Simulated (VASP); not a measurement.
Lattice constant a of diamond and zinc-blende semiconductors: measurement against PBE-D3(BJ)

Computed values from VASP (plane waves, PAW); cells keep the symmetry of their structure type. Static lattice, each level at its own minimum.

Here x stands for PBE-D3(BJ) a and y for measured a.

| solid | PBE-D3(BJ) a (Å) | measured a (Å) | cut-off (eV) | basis of the measured value |
|---|---|---|---|---|
| BAs | 4.772 | ? | 520 | room temperature, as measured |
| BeSe | 5.113 | 5.139 | 520 | unstated, as measured |
| ZnS | 5.380 | 5.410 | 520 | room temperature, as measured |
| BeTe | 5.586 | 5.626 | 520 | unstated, as measured |
| HgS | 5.926 | 5.841 | 520 | 295 K, as measured |
| CdSe | 6.124 | 6.077 | 520 | room temperature, as measured |
| HgSe | 6.184 | 6.085 | 520 | 293 K, as measured |
| HgTe | 6.551 | 6.460 | 520 | room temperature, as measured |

Taking a straight line for y over the 7 complete rows: With u = x - 5.8, the rows have u = -0.6870, -0.4200, -0.2140, 0.1260, 0.3240, 0.3840, 0.7510. Means: u 0.037714, y 5.8054. About the means, the sum of products is 1.3537 and the sum of squares of u is 1.5165; the slope is their ratio. Least squares gives y = 5.7718 + 0.89265·u. Residuals (row less fit): -0.0195, 0.0131, 0.0452, -0.0433, 0.0160, -0.0296, 0.0178; standard error 0.0344 (degrees of freedom: 5). The slope is 0.893 with a standard error of 0.028. Before the fit, PBE-D3(BJ) less measured has mean 0.0323, mean absolute 0.0597 and median absolute 0.0470 Å over these 7 rows.

### Question
What does the fit predict for y at x = 4.772, and how far is the measured value from it?

### Answer
u = -1.0280, so y = 5.7718 + 0.89265 × (-1.0280) = 4.8542 Å. The measured value is 4.777 Å, 0.0772 Å below the prediction (4.6 % of the range of y in the table). The row lies outside the fitted rows, so this is an extrapolation. From the scatter of the fitted rows alone, a prediction at this place has a standard error of 0.0473 Å, so the miss is 1.6 times that.

Plain PBE-D3(BJ) misses this row by -0.005 Å. These measured values aren't marked as zero-point corrected, so thermal and zero-point effects can be part of a miss beside the level's own error; see the basis column. HgS is here metacinnabar; cinnabar is the stable form. CdSe stands in this structure, whereas wurtzite is the usual form. The rows are a random draw of 8 from the 8 solids that have both values on this basis (room or unstated temperature), of 15 computed in this series. Not drawn: V to Ni and open 4f shells, rows kept for tests, unfit runs, cells that left their space group, values derived or compiled from fits, values whose temperature is given only as extrapolated, encyclopaedia, home-page and unnamed sources, sources from 2025 on, soft halide and hydride lattices. Measured values as quoted by these papers, many of them computational: BAs M J Lucero et al., Journal of Physics Condensed Matter (2012), arXiv:1111.4515; BeSe Fabio Bernardini et al., Physical review. B, Condensed matter (2000), arXiv:cond-mat/0007180; ZnS Martin Albrecht et al., Physical review. B, Condensed matter (1997), arXiv:cond-mat/9706128; BeTe Fabio Bernardini et al., Physical review. B, Condensed matter (2000), arXiv:cond-mat/0007180; HgS Cardona et al., (2009), arXiv:0908.2634; CdSe arXiv:1206.3780; HgSe Cardona et al., (2009), arXiv:0908.2634; HgTe R. J. Cava et al., Journal of Materials Chemistry C (2013), arXiv:1302.1059.
